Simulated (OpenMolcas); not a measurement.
# M06-HF/ANO-RCC-VTZP (DKH1, RICD fitting) run of SO2F2 (SMILES O=S(=O)(F)F)

What is the vertical electron affinity of SO2F2 at M06-HF/ANO-RCC-VTZP (DKH1, RICD fitting)? 

The results are computed with OpenMolcas 26.06.

**Experimental background.**

From NIST CCCBDB, for the gas: dipole moment 1.12 D.

The runs below are set against these values where they give the same quantity.

## Step 1: The system as given

SO2F2 has 5 atoms, charge 0, and is taken as a singlet. As SMILES, `O=S(=O)(F)F`. The coordinates come from a PBE0-D4/def2-TZVP relaxation.

Bond lengths: O1–S2 1.404 Å, S2–O3 1.404 Å, S2–F4 1.539 Å, S2–F5 1.539 Å. Angles: O1–S2–O3 124.9°, O1–S2–F4 108.1°, O1–S2–F5 108.1°, O3–S2–F4 108.1°, O3–S2–F5 108.1°, F4–S2–F5 95.6°.

## Step 2: A single-point energy at M06-HF/ANO-RCC-VTZP (DKH1, RICD fitting)

geom.xyz reads:

```xyz
5

O     -0.388200    -0.151100     1.421700
S      0.070900    -0.096900     0.095900
O      1.129600    -0.862200    -0.418700
F     -1.140900    -0.267600    -0.837400
F      0.328600     1.377800    -0.261400
```

job.input reads:

```
&gateway
 coord=geom.xyz
 basis=ANO-RCC-VTZP
 group=NoSym
 ricd

&seward
 relativistic=R01O00
 expert

&scf
 ksdft=M06HF
 prorbitals=1 1
```

The run is started by

```bash
export MOLCAS_MEM=1860
pymolcas job.input > job.log
```

Output:

```text
--- Start Module: gateway ---
[...]
--- Stop Module: gateway /rc=_RC_ALL_IS_WELL_ ---
[...]
--- Start Module: seward ---
[...]
 ###    WARNING:  EXPERT option is ON!                                       ###
 ###############################################################################
               SEWARD will generate:
[...]
      Basis functions          154
--- Stop Module: seward /rc=_RC_ALL_IS_WELL_ ---
[...]
--- Start Module: scf ---
[...]
       Convergence after  12 Iterations
[...]
::    Total KS-DFT energy                            -750.0204962535
[...]
      Total spin, S                                     0.0000000000
[...]
      Total electronic charge=   50.000000
      Total            charge=   -0.000000
[...]
      Dipole Moment (debye):
      Origin of the operator (angstrom)=   -0.0128    0.0175   -0.0173
                   X= -5.6939E-01               Y=  7.7804E-01               Z= -7.7070E-01           Total=  1.2343E+00
      Quadrupole Moment (debye*angstrom):
[...]
--- Stop Module: scf /rc=_RC_ALL_IS_WELL_ ---
[...]
```

Wall time 31 s (1 thread of Arm Neoverse V2, shared host); peak memory 0.16 GiB.

## Step 3: The doublet anion at the same level

geom.xyz is that of step 2.

job.inp reads:

```
* F2O2S Kohn-Sham DFT
&GATEWAY
Coord
geom.xyz
Basis
ANO-RCC-VTZP
Group
NoSym
RICD
&SEWARD
Relativistic
R01O00
Expert
&SCF
UHF
Charge
-1
Spin
2
KSDFT
M06HF
PrOrbitals
1 1
```

The run is started by

```bash
export MOLCAS_MEM=1860
pymolcas job.inp > job.log
```

Output:

```text
--- Start Module: gateway ---
[...]
--- Stop Module: gateway /rc=_RC_ALL_IS_WELL_ ---
[...]
--- Start Module: seward ---
[...]
 ###    WARNING:  EXPERT option is ON!                                       ###
 ###############################################################################
               SEWARD will generate:
[...]
      Basis functions          154
--- Stop Module: seward /rc=_RC_ALL_IS_WELL_ ---
[...]
--- Start Module: scf ---
[...]
       Convergence after  20 Iterations
[...]
::    Total KS-DFT energy                            -749.9607052251
[...]
      Total spin, S                                     0.5040661916
[...]
      Total electronic charge=   51.000000
      Total            charge=   -1.000000
[...]
      Dipole Moment (debye):
      Origin of the operator (angstrom)=   -0.0128    0.0175   -0.0173
                   X= -6.5490E-01               Y=  8.9413E-01               Z= -8.8589E-01           Total=  1.4189E+00
      Center of Charge (angstrom)
[...]
--- Stop Module: scf /rc=_RC_ALL_IS_WELL_ ---
[...]
```

It took 79 s on 1 thread of Arm Neoverse V2, shared host; peak memory 0.16 GiB.

## Step 4: Summary of results

At M06-HF/ANO-RCC-VTZP (DKH1, RICD fitting):

```
                                         quantity          value
                      singlet SO2F2: total energy  -750.02050 Eh
                     singlet SO2F2: dipole moment         1.23 D
                       singlet SO2F2: HOMO energy      -15.24 eV
                       singlet SO2F2: LUMO energy        1.84 eV
                     singlet SO2F2: HOMO–LUMO gap       17.09 eV
                      doublet anion: total energy  -749.96071 Eh
doublet anion: HOMO energy (highest over α and β)        1.24 eV
 doublet anion: LUMO energy (lowest over α and β)        7.23 eV
                              doublet anion: ⟨S²⟩          0.758
vertical electron affinity (to the doublet anion)      -1.627 eV
```

What this shows: This program's gradients are faulty for this kind of reference, so any forces in the log (doublet anion) can't be trusted; the energy can. The anion lies 1.63 eV (38 kcal/mol) above the neutral: the electron isn't bound at this level, and such a value depends on the basis. Without diffuse functions anions come out too high. At M06-HF/ANO-RCC-VTZP: The measured dipole moment is 1.12 D (NIST CCCBDB); the computed value is 0.11 D (10 %) too high. The HOMO (doublet anion) lies at positive energy, 1.24 eV; only total energies tell whether the electron is bound.
